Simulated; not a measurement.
**TiSe₂, first-principles data**

TiSe2:
```
TiSe2
1.0
    3.48229     0.00000     0.00000
   -1.74114     3.01575     0.00000
    0.00000     0.00000     5.86341
Se Ti
2 1
Direct
  0.33333   0.66667   0.26483
  0.66667   0.33333   0.73517
  0.00000   0.00000   0.00000
```

Space group P-3m1 (No. 164), CdI2 type; conventional cell a = b = 3.482 Å, c = 5.863 Å, α = β = 90.00°, γ = 120.00°.

Method: the unnamed program at the PBE+D3(BJ) level (PAW). Geometry: relaxed at this level of theory. Other levels are named where they apply.

Cell and energy:

Volume per atom: 20.53 Å³
Density: 5.55 g/cm³
Formation energy from the elements (no fitted shifts): -1.12 eV/atom

Electronic structure:

- Electronic character: metallic (no gap)
- Density of states at the Fermi level: 0.31 states/eV per atom (mean over ±0.08 eV)
- Gap with spin–orbit coupling: none (metallic)

Mechanics:

Bulk modulus (Birch–Murnaghan fit): 39.4 GPa
Pressure derivative B′: 9.3
Elastic constants (relaxed ions, GPa): C11 = 117, C12 = 25.5, C13 = 18.6, C14 = -7.1, C33 = 58.8, C44 = 21.8
Mechanical stability: stable (all eigenvalues of C positive)
Hill bulk and shear moduli: 44.0 and 30.6 GPa
Young's modulus: 74.6 GPa
Poisson's ratio: 0.22
Debye temperature from the elastic constants: 283 K

Phonons:

* **Highest zone-centre frequency**: 38.7 meV
* **Zone-centre stability**: no imaginary mode at Γ

Charges:

Bader charges: Se -0.78, Ti +1.56 e

Measured values beside these (the calculation is for a static lattice, so differences also hold thermal and zero-point effects unless the basis says static lattice):

| quantity | measured | PBE+D3(BJ) | basis and source |
|---|---|---|---|
| a (Å) | 3.536 | 3.482 | temperature not stated; as given in Torbjörn Björkman, The Journal of Chemical Physics (2014), arXiv:1406.2436 |
| c (Å) | 5.996 | 5.863 | temperature not stated; as given in Torbjörn Björkman, The Journal of Chemical Physics (2014), arXiv:1406.2436 |
| C33 (GPa) | 39.0 | 58.8 | temperature not stated; sources disagree; as given in T Björkman, A Gulans, A V Krasheninnikov et al., Journal of Physics Condensed Matter (2012), arXiv:1206.3542 |

The PBE+D3(BJ) relaxation kept the symmetry of its start. The run is not spin-polarised. As this level gives no gap, shear constants depend on the k-mesh and smearing (Fermi–Dirac, 0.1 eV here). As this level gives no gap, phonon frequencies hold no LO–TO term and depend on the k-mesh and smearing (Fermi–Dirac, 0.1 eV here). The references are the lowest solids computed at this level, not always the standard phases. Spin–orbit coupling is left out wherever it is not named.

Potentials: the later of the program's two PAW sets.
